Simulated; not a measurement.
# MgSiH2 (singlet): the correlation ladder at distance Si1–H3 = 2.863 Å, 6-31G, part 2 of 3

Gaussian basis; 6-31G, core rule «outside noble gas», up to 10 orbitals frozen.

## 8. CCSDT(Q) on UHF

Input file in.yaml:

```yaml
crystal:
  periodic: [false, false, false]
  atoms:
    - {symbol: Si, position_ang: [0.000000, -0.100413, 1.273757]}
    - {symbol: Mg, position_ang: [0.000000, 0.001364, -1.395195]}
    - {symbol: H, position_ang: [0.000000, 2.762573, 1.264614]}
    - {symbol: H, position_ang: [0.000000, 0.002446, -3.113810]}
basis:
  gaussian: {orbitals: 6-31G}
magnetization: {spin_polarized: true, initial_magnetization: 0}
correlation: {method: ccsdt_q, electrons: outside_noble_gas}
```

On the command line:

```bash
> dft run in.yaml --threads 1 --pin off --events-out ev --progress --plain --max-ram 2393MiB
```

What it wrote:

```text
Functional definition: HF
  name "HF"
  cite "Fock, Z. Phys. 61, 126 (1930) doi:10.1007/BF01340294"
  parent pbe
  exchange = exact_x
  correlation = 0
608 factors; integrals over basis functions are off by at most 1.3e-7 eV
mean field evaluation 1: about -13316.7990 eV, gradient 9.5e0 eV
mean field evaluation 2: about -13316.8313 eV, gradient 9.5e0 eV
mean field evaluation 4: about -13318.4869 eV, gradient 1.0e0 eV
mean field evaluation 8: about -13318.5190 eV, gradient 4.5e-3 eV
mean field evaluation 16: about -13318.5944 eV, gradient 4.5e-1 eV
mean field evaluation 32: about -13318.7047 eV, gradient 1.7e-1 eV
mean field evaluation 64: about -13318.4427 eV, gradient 1.0e0 eV
mean field evaluation 96: about -13319.6138 eV, gradient 2.8e-6 eV
mean field evaluation 128: about -13318.2124 eV, gradient 1.7e-4 eV
mean field evaluation 160: about -13319.5622 eV, gradient 3.4e-1 eV
mean field evaluation 192: about -13319.5669 eV, gradient 1.4e-6 eV
mean field evaluation 224: about -13318.3616 eV, gradient 9.4e-1 eV
mean field evaluation 256: about -13316.1127 eV, gradient 5.3e0 eV
mean field evaluation 288: about -13318.2711 eV, gradient 1.2e0 eV
mean field evaluation 320: about -13314.9635 eV, gradient 4.5e0 eV
mean field evaluation 352: about -13319.7510 eV, gradient 1.4e-1 eV
mean field evaluation 384: about -13319.4505 eV, gradient 4.5e-2 eV
mean field evaluation 416: about -13319.5669 eV, gradient 2.9e-3 eV
mean field evaluation 448: about -13319.6654 eV, gradient 1.9e-1 eV
mean field evaluation 480: about -13319.4972 eV, gradient 1.5e0 eV
mean field evaluation 512: about -13319.4170 eV, gradient 8.9e-1 eV
mean field evaluation 544: about -13319.7472 eV, gradient 1.7e-1 eV
mean field evaluation 576: about -13318.7009 eV, gradient 2.3e0 eV
mean field evaluation 608: about -13319.7625 eV, gradient 1.1e-1 eV
mean field evaluation 640: about -13319.3019 eV, gradient 4.8e-1 eV
mean field evaluation 672: about -13317.2977 eV, gradient 5.8e0 eV
mean field evaluation 704: about -13319.7692 eV, gradient 2.6e-1 eV
mean field evaluation 736: about -13319.2768 eV, gradient 5.8e-1 eV
mean field evaluation 768: about -13318.0697 eV, gradient 1.2e-1 eV
mean field evaluation 800: about -13319.6192 eV, gradient 4.6e-1 eV
mean field evaluation 832: about -13316.2801 eV, gradient 2.8e0 eV
mean field evaluation 864: about -13314.1535 eV, gradient 8.2e0 eV
mean field evaluation 896: about -13318.8013 eV, gradient 3.3e-1 eV
mean field evaluation 928: about -13318.2120 eV, gradient 1.4e-1 eV
mean field evaluation 960: about -13319.3947 eV, gradient 2.8e-2 eV
mean field evaluation 992: about -13318.0706 eV, gradient 1.2e-1 eV
mean field evaluation 1024: about -13315.8458 eV, gradient 1.2e0 eV
mean field evaluation 1056: about -13316.1140 eV, gradient 4.5e-2 eV
mean field evaluation 1088: about -13316.2837 eV, gradient 2.5e0 eV
mean field evaluation 1120: about -13318.4749 eV, gradient 1.4e-1 eV
mean field evaluation 1152: about -13318.7802 eV, gradient 1.9e-3 eV
mean field evaluation 1184: about -13317.0279 eV, gradient 3.9e0 eV
mean field evaluation 1216: about -13315.9924 eV, gradient 1.3e-2 eV
mean field evaluation 1248: about -13319.2539 eV, gradient 3.4e0 eV
mean field evaluation 1280: about -13319.4411 eV, gradient 1.3e0 eV
mean field evaluation 1312: about -13318.0360 eV, gradient 5.3e0 eV
mean field evaluation 1344: about -13318.0735 eV, gradient 3.6e0 eV
mean field evaluation 1376: about -13318.2117 eV, gradient 1.6e-1 eV
mean field evaluation 1408: about -13319.3165 eV, gradient 1.3e-1 eV
mean field evaluation 1440: about -13319.7416 eV, gradient 1.7e-1 eV
mean field evaluation 1472: about -13319.7738 eV, gradient 5.5e-3 eV
mean field evaluation 1504: about -13317.7423 eV, gradient 5.2e0 eV
mean field evaluation 1536: about -13318.4713 eV, gradient 5.0e0 eV
mean field evaluation 1568: about -13319.6108 eV, gradient 9.5e-2 eV
mean field evaluation 1600: about -13318.9121 eV, gradient 3.3e-1 eV
mean field evaluation 1632: about -13319.6138 eV, gradient 4.4e-3 eV
mean field evaluation 1664: about -13314.5947 eV, gradient 8.2e0 eV
mean field evaluation 1696: about -13317.1984 eV, gradient 2.3e0 eV
mean field evaluation 1728: about -13315.0998 eV, gradient 5.8e0 eV
mean field evaluation 1760: about -13319.3162 eV, gradient 1.2e-1 eV
mean field -13319.77384468 eV, -489.4926603248 hartree, gradient 2.0e-6 eV, S^2 1.443639; 32 other end points of the search recorded, 0 dependent functions left out
determinant -13319.77384468 eV, -489.4926603248 hartree, with singles and doubles -13321.58734518 eV, -489.5593052392 hartree
determinant -13319.61379154 eV, -489.4867784806 hartree, with singles and doubles -13321.29114024 eV, -489.5484199085 hartree
determinant -13319.56690945 eV, -489.4850555957 hartree, with singles and doubles -13321.24458331 eV, -489.5467089726 hartree
determinant -13319.44971382 eV, -489.4807487356 hartree, with singles and doubles -13321.22024699 eV, -489.5458146294 hartree
determinant -13319.39478272 eV, -489.4787300548 hartree, with singles and doubles -13321.32291581 eV, -489.5495876389 hartree
determinant -13319.31737482 eV, -489.4758853671 hartree, with singles and doubles -13321.37595856 eV, -489.5515369242 hartree
determinant -13318.78021957 eV, -489.4561452757 hartree, with singles and doubles -13320.41459060 eV, -489.5162073033 hartree
determinant -13318.32026493 eV, -489.4392422544 hartree, with singles and doubles -13321.40513074 eV, -489.5526089821 hartree
determinant -13318.21235961 eV, -489.4352768071 hartree, with singles and doubles -13320.00572964 eV, -489.5011819401 hartree
determinant -13318.06971600 eV, -489.4300347512 hartree, with singles and doubles -13319.92632116 eV, -489.4982637324 hartree
determinant -13319.77384468 eV, -489.4926603248 hartree, with singles and doubles -13321.77641387 eV, -489.5662533854 hartree
determinant -13319.61379154 eV, -489.4867784806 hartree, with singles and doubles -13321.21454664 eV, -489.5456051455 hartree
determinant -13319.56690945 eV, -489.4850555957 hartree, with singles and doubles -13321.21463213 eV, -489.5456082872 hartree
determinant -13319.44971382 eV, -489.4807487356 hartree, with singles and doubles -13321.22057697 eV, -489.5458267559 hartree
determinant -13319.39478272 eV, -489.4787300548 hartree, with singles and doubles -13321.55939416 eV, -489.5582780580 hartree
determinant -13319.31737482 eV, -489.4758853671 hartree, with singles and doubles -13321.59769539 eV, -489.5596856024 hartree
determinant -13318.32026493 eV, -489.4392422544 hartree, with singles and doubles -13321.60855777 eV, -489.5600847874 hartree
determinant -13319.61689893 eV, -489.4868926749 hartree, with singles and doubles -13321.57322926 eV, -489.5587864887 hartree
determinant -13319.61689893 eV, -489.4868926749 hartree, with singles and doubles -13321.76780615 eV, -489.5659370575 hartree
determinant -13318.51897254 eV, -489.4465446245 hartree, with singles and doubles -13321.76374397 eV, -489.5657877750 hartree
10 core orbitals not correlated: weight in the atoms' cores, before any rotation towards them, 1.000 or more for the frozen orbitals, at most 0.000 for the correlated occupied ones
reference -13319.77384468 eV, -489.4926603248 hartree; 4, 4 occupied and 16, 16 virtual orbitals, 608 factors
second order -1.10628833 eV of doubles, -0.00000000 eV of singles
cycle   1  -1.43434527 eV  change   -3.3e-1 eV  update   7.4e-2
cycle   2  -1.70199537 eV  change   -2.7e-1 eV  update   4.7e-2
cycle   3  -1.77233192 eV  change   -7.0e-2 eV  update   3.0e-2
cycle   4  -1.82111084 eV  change   -4.9e-2 eV  update   2.4e-2
cycle   5  -1.86979655 eV  change   -4.9e-2 eV  update   2.0e-2
cycle   6  -1.91052962 eV  change   -4.1e-2 eV  update   1.8e-2
cycle   7  -1.96399714 eV  change   -5.3e-2 eV  update   1.6e-2
cycle   8  -2.01622182 eV  change   -5.2e-2 eV  update   1.4e-2
cycle   9  -2.05304158 eV  change   -3.7e-2 eV  update   1.2e-2
cycle  10  -2.08116474 eV  change   -2.8e-2 eV  update   9.8e-3
cycle  11  -2.10881707 eV  change   -2.8e-2 eV  update   8.3e-3
cycle  12  -2.12583538 eV  change   -1.7e-2 eV  update   6.8e-3
cycle  13  -2.13837700 eV  change   -1.3e-2 eV  update   6.0e-3
cycle  14  -2.14195389 eV  change   -3.6e-3 eV  update   5.5e-3
cycle  15  -2.14366107 eV  change   -1.7e-3 eV  update   5.2e-3
cycle  16  -2.14518729 eV  change   -1.5e-3 eV  update   5.2e-3
cycle  17  -2.14679695 eV  change   -1.6e-3 eV  update   5.2e-3
cycle  18  -2.14397496 eV  change    2.8e-3 eV  update   5.2e-3
cycle  19  -2.14120935 eV  change    2.8e-3 eV  update   5.1e-3
cycle  20  -2.14013051 eV  change    1.1e-3 eV  update   5.1e-3
cycle  21  -2.13935437 eV  change    7.8e-4 eV  update   5.1e-3
cycle  22  -2.14032646 eV  change   -9.7e-4 eV  update   5.1e-3
cycle  23  -2.14136796 eV  change   -1.0e-3 eV  update   5.1e-3
cycle  24  -2.14013958 eV  change    1.2e-3 eV  update   5.1e-3
cycle  25  -2.13985503 eV  change    2.8e-4 eV  update   5.1e-3
cycle  26  -2.13968760 eV  change    1.7e-4 eV  update   5.1e-3
cycle  27  -2.13999011 eV  change   -3.0e-4 eV  update   5.1e-3
cycle  28  -2.14001176 eV  change   -2.2e-5 eV  update   5.0e-3
cycle  29  -2.13985950 eV  change    1.5e-4 eV  update   5.0e-3
cycle  30  -2.13561428 eV  change    4.2e-3 eV  update   4.8e-3
cycle  31  -2.13094839 eV  change    4.7e-3 eV  update   4.3e-3
cycle  32  -2.13231602 eV  change   -1.4e-3 eV  update   4.1e-3
cycle  33  -2.13020009 eV  change    2.1e-3 eV  update   3.9e-3
cycle  34  -2.13323681 eV  change   -3.0e-3 eV  update   4.0e-3
cycle  35  -2.13042356 eV  change    2.8e-3 eV  update   3.6e-3
cycle  36  -2.13120762 eV  change   -7.8e-4 eV  update   3.9e-3
cycle  37  -2.13374815 eV  change   -2.5e-3 eV  update   3.9e-3
cycle  38  -2.13617524 eV  change   -2.4e-3 eV  update   4.9e-3
cycle  39  -2.13475311 eV  change    1.4e-3 eV  update   3.4e-3
cycle  40  -2.13236386 eV  change    2.4e-3 eV  update   3.6e-3
cycle  41  -2.13530186 eV  change   -2.9e-3 eV  update   5.6e-3
cycle  42  -2.13123439 eV  change    4.1e-3 eV  update   3.7e-3
cycle  43  -2.13298865 eV  change   -1.8e-3 eV  update   6.7e-3
cycle  44  -2.13697227 eV  change   -4.0e-3 eV  update   5.4e-3
cycle  45  -2.13246149 eV  change    4.5e-3 eV  update   2.1e-3
cycle  46  -2.12838402 eV  change    4.1e-3 eV  update   1.6e-3
cycle  47  -2.12657164 eV  change    1.8e-3 eV  update   1.4e-3
cycle  48  -2.12150103 eV  change    5.1e-3 eV  update   1.3e-3
cycle  49  -2.12023178 eV  change    1.3e-3 eV  update   9.6e-4
cycle  50  -2.11837349 eV  change    1.9e-3 eV  update   7.5e-4
cycle  51  -2.11758803 eV  change    7.9e-4 eV  update   5.6e-4
cycle  52  -2.11648973 eV  change    1.1e-3 eV  update   4.9e-4
cycle  53  -2.11639448 eV  change    9.5e-5 eV  update   3.6e-4
cycle  54  -2.11625190 eV  change    1.4e-4 eV  update   2.9e-4
cycle  55  -2.11584766 eV  change    4.0e-4 eV  update   2.4e-4
cycle  56  -2.11585353 eV  change   -5.9e-6 eV  update   2.6e-4
cycle  57  -2.11570354 eV  change    1.5e-4 eV  update   1.5e-4
cycle  58  -2.11563313 eV  change    7.0e-5 eV  update   1.2e-4
cycle  59  -2.11559421 eV  change    3.9e-5 eV  update   1.0e-4
cycle  60  -2.11549637 eV  change    9.8e-5 eV  update   9.1e-5
cycle  61  -2.11542732 eV  change    6.9e-5 eV  update   7.8e-5
cycle  62  -2.11530211 eV  change    1.3e-4 eV  update   6.8e-5
cycle  63  -2.11523893 eV  change    6.3e-5 eV  update   5.8e-5
cycle  64  -2.11522361 eV  change    1.5e-5 eV  update   4.3e-5
cycle  65  -2.11522655 eV  change   -2.9e-6 eV  update   3.4e-5
cycle  66  -2.11525402 eV  change   -2.7e-5 eV  update   2.7e-5
cycle  67  -2.11527698 eV  change   -2.3e-5 eV  update   2.2e-5
cycle  68  -2.11531447 eV  change   -3.7e-5 eV  update   1.9e-5
cycle  69  -2.11533160 eV  change   -1.7e-5 eV  update   1.5e-5
cycle  70  -2.11535369 eV  change   -2.2e-5 eV  update   1.4e-5
cycle  71  -2.11537426 eV  change   -2.1e-5 eV  update   1.2e-5
cycle  72  -2.11538454 eV  change   -1.0e-5 eV  update   9.5e-6
cycle  73  -2.11539483 eV  change   -1.0e-5 eV  update   8.6e-6
cycle  74  -2.11540566 eV  change   -1.1e-5 eV  update   7.9e-6
cycle  75  -2.11540711 eV  change   -1.5e-6 eV  update   7.5e-6
cycle  76  -2.11540772 eV  change   -6.1e-7 eV  update   7.4e-6
cycle  77  -2.11540628 eV  change    1.4e-6 eV  update   7.4e-6
cycle  78  -2.11540791 eV  change   -1.6e-6 eV  update   7.4e-6
cycle  79  -2.11540480 eV  change    3.1e-6 eV  update   7.4e-6
cycle  80  -2.11540859 eV  change   -3.8e-6 eV  update   7.5e-6
cycle  81  -2.11540960 eV  change   -1.0e-6 eV  update   7.4e-6
cycle  82  -2.11540633 eV  change    3.3e-6 eV  update   7.4e-6
cycle  83  -2.11541034 eV  change   -4.0e-6 eV  update   7.5e-6
cycle  84  -2.11541416 eV  change   -3.8e-6 eV  update   7.4e-6
cycle  85  -2.11541440 eV  change   -2.4e-7 eV  update   7.4e-6
cycle  86  -2.11541361 eV  change    7.9e-7 eV  update   7.4e-6
cycle   1  -2.11541373 eV  update   7.3e-6
cycle   2  -2.11541385 eV  change   -1.1e-7 eV  update   7.3e-6
cycle   3  -2.11541399 eV  change   -1.4e-7 eV  update   7.3e-6
cycle   4  -2.11541396 eV  change    3.1e-8 eV  update   7.3e-6
cycle   5  -2.11541410 eV  change   -1.4e-7 eV  update   7.3e-6
cycle   6  -2.11541417 eV  change   -7.5e-8 eV  update   7.3e-6
cycle   7  -2.11541376 eV  change    4.2e-7 eV  update   7.2e-6
cycle   8  -2.11541419 eV  change   -4.4e-7 eV  update   7.1e-6
cycle   9  -2.11541737 eV  change   -3.2e-6 eV  update   7.1e-6
cycle  10  -2.11542738 eV  change   -1.0e-5 eV  update   7.0e-6
cycle  11  -2.11543850 eV  change   -1.1e-5 eV  update   6.4e-6
cycle  12  -2.11544878 eV  change   -1.0e-5 eV  update   5.6e-6
cycle  13  -2.11545665 eV  change   -7.9e-6 eV  update   4.7e-6
cycle  14  -2.11546154 eV  change   -4.9e-6 eV  update   3.9e-6
cycle  15  -2.11546381 eV  change   -2.3e-6 eV  update   3.0e-6
cycle  16  -2.11546539 eV  change   -1.6e-6 eV  update   2.2e-6
cycle  17  -2.11546572 eV  change   -3.3e-7 eV  update   1.6e-6
cycle  18  -2.11546584 eV  change   -1.2e-7 eV  update   1.3e-6
cycle  19  -2.11546579 eV  change    5.6e-8 eV  update   1.2e-6
cycle  20  -2.11546574 eV  change    4.9e-8 eV  update   1.1e-6
cycle  21  -2.11546582 eV  change   -8.7e-8 eV  update   9.9e-7
cycle  22  -2.11546618 eV  change   -3.6e-7 eV  update   8.9e-7
cycle  23  -2.11546635 eV  change   -1.6e-7 eV  update   8.1e-7
cycle  24  -2.11546631 eV  change    4.3e-8 eV  update   7.7e-7
cycle  25  -2.11546604 eV  change    2.6e-7 eV  update   7.5e-7
cycle  26  -2.11546568 eV  change    3.6e-7 eV  update   7.0e-7
cycle  27  -2.11546558 eV  change    1.0e-7 eV  update   6.7e-7
cycle  28  -2.11546546 eV  change    1.2e-7 eV  update   6.5e-7
cycle  29  -2.11546534 eV  change    1.2e-7 eV  update   6.4e-7
cycle  30  -2.11546519 eV  change    1.5e-7 eV  update   6.3e-7
cycle  31  -2.11546488 eV  change    3.1e-7 eV  update   6.2e-7
cycle  32  -2.11546443 eV  change    4.4e-7 eV  update   6.1e-7
cycle  33  -2.11546427 eV  change    1.6e-7 eV  update   5.9e-7
cycle  34  -2.11546421 eV  change    6.4e-8 eV  update   5.9e-7
cycle  35  -2.11546423 eV  change   -1.9e-8 eV  update   5.8e-7
cycle  36  -2.11546418 eV  change    4.7e-8 eV  update   5.8e-7
cycle  37  -2.11546418 eV  change   -1.6e-9 eV  update   5.8e-7
cycle  38  -2.11546417 eV  change    1.7e-8 eV  update   5.8e-7
cycle  39  -2.11546413 eV  change    3.4e-8 eV  update   5.8e-7
cycle  40  -2.11546431 eV  change   -1.8e-7 eV  update   5.8e-7
cycle  41  -2.11546484 eV  change   -5.2e-7 eV  update   5.8e-7
cycle  42  -2.11546506 eV  change   -2.2e-7 eV  update   5.6e-7
cycle  43  -2.11546520 eV  change   -1.4e-7 eV  update   5.5e-7
cycle  44  -2.11546541 eV  change   -2.1e-7 eV  update   5.2e-7
cycle  45  -2.11546541 eV  change   -2.2e-9 eV  update   5.0e-7
cycle  46  -2.11546543 eV  change   -1.3e-8 eV  update   4.9e-7
cycle  47  -2.11546542 eV  change    9.4e-9 eV  update   4.9e-7
cycle  48  -2.11546544 eV  change   -2.4e-8 eV  update   4.8e-7
cycle  49  -2.11546538 eV  change    5.8e-8 eV  update   4.8e-7
cycle  50  -2.11546565 eV  change   -2.7e-7 eV  update   4.8e-7
cycle  51  -2.11546581 eV  change   -1.5e-7 eV  update   4.8e-7
cycle  52  -2.11546585 eV  change   -4.5e-8 eV  update   4.7e-7
cycle  53  -2.11546557 eV  change    2.9e-7 eV  update   4.7e-7
cycle  54  -2.11546491 eV  change    6.6e-7 eV  update   4.5e-7
cycle  55  -2.11546406 eV  change    8.5e-7 eV  update   4.1e-7
cycle  56  -2.11546263 eV  change    1.4e-6 eV  update   3.5e-7
cycle  57  -2.11546206 eV  change    5.7e-7 eV  update   2.6e-7
cycle  58  -2.11546178 eV  change    2.8e-7 eV  update   1.8e-7
perturbative correction -0.01032265 eV, -0.0003793503 hartree
Total energy: -13321.89962910 eV, -489.5707814616 hartree
```

Wall time 20 s (1 thread of Arm Neoverse V1, shared host).

From the report: ⟨S²⟩ of the determinant 1.444 (pure singlet: 0.00); correlation -2.1258 eV; T1 0.195; largest double amplitude 0.36. The determinant of CCSDT(Q) (⟨S²⟩ 1.44) is far from a pure spin state, so its energy mixes those of several spin states; high orders of coupled cluster remove much of that, low ones don't.

## 9. CCSDTQ on RHF

in.yaml: that of step 8 with these lines changed.

```diff
@@ -9,3 +9,3 @@
   gaussian: {orbitals: 6-31G}
-magnetization: {spin_polarized: true, initial_magnetization: 0}
-correlation: {method: ccsdt_q, electrons: outside_noble_gas}
+magnetization: {spin_polarized: false}
+correlation: {method: ccsdtq, electrons: outside_noble_gas}
```

The command is unchanged.

What it wrote, cut to the lines that bear on the results:

```text
Functional definition: HF
  name "HF"
  cite "Fock, Z. Phys. 61, 126 (1930) doi:10.1007/BF01340294"
  parent pbe
[...]
608 factors; integrals over basis functions are off by at most 1.3e-7 eV
[...]
mean field -13318.51897254 eV, -489.4465446245 hartree, gradient 3.3e-6 eV, S^2 0.000000; 2 other end points of the search recorded, 0 dependent functions left out; unrestricted orbitals would lower it
[...]
10 core orbitals not correlated: weight in the atoms' cores, before any rotation towards them, 1.000 or more for the frozen orbitals, at most 0.000 for the correlated occupied ones
reference -13318.51897254 eV, -489.4465446245 hartree; 4, 4 occupied and 16, 16 virtual orbitals, 608 factors
second order -2.01052872 eV of doubles, -0.00000000 eV of singles
cycle   1  -2.60982926 eV  change   -6.0e-1 eV  update   1.3e-1
[...]
cycle  23  -3.38257510 eV  change    6.2e-7 eV  update   8.5e-7
Total energy: -13321.90154764 eV, -489.5708519667 hartree
```

Run time: 12 s. Hardware: 1 thread of Arm Neoverse V1, shared host.

From the report: correlation -3.3826 eV; T1 0.053; largest double amplitude 0.35.

## 10. CASSCF and MRCISD+Q, 2 electrons in 2 orbitals

in.yaml: that of step 9 with these lines changed.

```diff
@@ -9,3 +9,2 @@
   gaussian: {orbitals: 6-31G}
-magnetization: {spin_polarized: false}
-correlation: {method: ccsdtq, electrons: outside_noble_gas}
+correlation: {method: fic_mrcisd_q, electrons: outside_noble_gas, active_space: {window: {electrons: 2, orbitals: 2}}}
```

Launched as before.

What it wrote, cut to the lines that bear on the results:

```text
Functional definition: HF
  name "HF"
  cite "Fock, Z. Phys. 61, 126 (1930) doi:10.1007/BF01340294"
  parent pbe
[...]
336 factors; integrals over basis functions are off by at most 2.4e-4 eV
[...]
mean field -13318.51886088 eV, -489.4465405210 hartree, gradient 3.3e-6 eV, S^2 0.000000; 2 other end points of the search recorded, 0 dependent functions left out; unrestricted orbitals would lower it
[...]
state -13318.87225011 eV, -489.4595273358 hartree; corrected -13322.06524141 eV, -489.5768676016 hartree
state -13318.87225011 eV, -489.4595273358 hartree; corrected -13322.06524141 eV, -489.5768676016 hartree
the orbitals are reached from a further start. From the first start the search ends at -13320.03406059 eV, -489.5022230835 hartree
WARN: the results are in doubt because another end's mean lies 1.162 eV lower, and its corrected mean 0.158 eV higher
Total energy: -13322.06524141 eV, -489.5768676016 hartree
In doubt: another end's mean lies 1.162 eV lower, and its corrected mean 0.158 eV higher
```

It took 0.84 s on 1 thread of Arm Neoverse V1, shared host.

From the report: 2 determinants; active occupations 1.96, 0.04. Mind the lines of doubt at the end of the log.

## 11. CASSCF and NEVPT2, 2 electrons in 2 orbitals

in.yaml: that of step 10 with these lines changed.

```diff
@@ -9,2 +9,2 @@
   gaussian: {orbitals: 6-31G}
-correlation: {method: fic_mrcisd_q, electrons: outside_noble_gas, active_space: {window: {electrons: 2, orbitals: 2}}}
+correlation: {method: sc_nevpt2, electrons: outside_noble_gas, active_space: {window: {electrons: 2, orbitals: 2}}}
```

The command is unchanged.

What it wrote, cut to the lines that bear on the results:

```text
Functional definition: HF
  name "HF"
  cite "Fock, Z. Phys. 61, 126 (1930) doi:10.1007/BF01340294"
  parent pbe
[...]
336 factors; integrals over basis functions are off by at most 2.4e-4 eV
[...]
mean field -13318.51886088 eV, -489.4465405210 hartree, gradient 3.3e-6 eV, S^2 0.000000; 2 other end points of the search recorded, 0 dependent functions left out; unrestricted orbitals would lower it
reference -13318.51886088 eV, -489.4465405210 hartree; 14, 14 occupied and 16, 16 virtual orbitals, 336 factors
state -13320.03406920 eV, -489.5022233996 hartree
state -13320.03406920 eV, -489.5022233996 hartree; corrected -13321.27109252 eV, -489.5476831682 hartree
state -13318.87225011 eV, -489.4595273358 hartree
state -13318.87225011 eV, -489.4595273358 hartree; corrected -13320.60121919 eV, -489.5230657773 hartree
state -13320.03406920 eV, -489.5022233996 hartree; corrected -13321.27109252 eV, -489.5476831682 hartree
Total energy: -13321.27109252 eV, -489.5476831682 hartree
```

Wall time 0.54 s (1 thread of Arm Neoverse V1, shared host).

From the report: 4 determinants; active occupations 1.66, 0.34.

(Continued in part 3 of 3.)
